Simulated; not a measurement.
In plane-wave PAW r²SCAN, Ag in the fcc (Cu type) structure (Fm-3m) relaxes to a = 4.105 Å. Ag has 12 nearest neighbours from 2.90 Å (cuboctahedral).

Electronic character: metallic (no gap). Gap from r²SCAN with spin–orbit coupling: none (metallic).

An equation-of-state fit gives a bulk modulus of 102 GPa. The relaxed-ion elastic constants in GPa are C11 = 122, C12 = 93.1, C44 = 42.2. The elastic constants imply a Debye temperature near 212 K.

Measured, for comparison: a (Å) 4.062 [static lattice; 0 K; as given in Daniel Mejia-Rodriguez, S. B. Trickey, Physical review. B. (2018), arXiv:1807.09216] against 4.105; B₀ (GPa) 110 [static lattice; 0 K; as given in H. Levämäki, M. P. J. Punkkinen, K. Kokko et al., Physical Review B (2014), arXiv:1402.3671] against 102; C11 (GPa) 131 [0 K or low temperature; 0 K; as given in Changle Li, Song Lu, Levente Vitos, Scripta Materialia (2021), arXiv:2102.01972] against 122. The calculation is for a static lattice.

The cell was relaxed with r²SCAN under the symmetry of its start. No spin polarisation was allowed. As this level gives no gap, shear constants depend on the k-mesh and smearing (Fermi–Dirac, 0.1 eV here). Spin–orbit coupling is left out wherever it is not named.

Potentials: the earlier of the program's two PAW sets. The files were generated under PBE; for other functionals the program regenerates the frozen cores, and for LDA and PBEsol the local potential too.
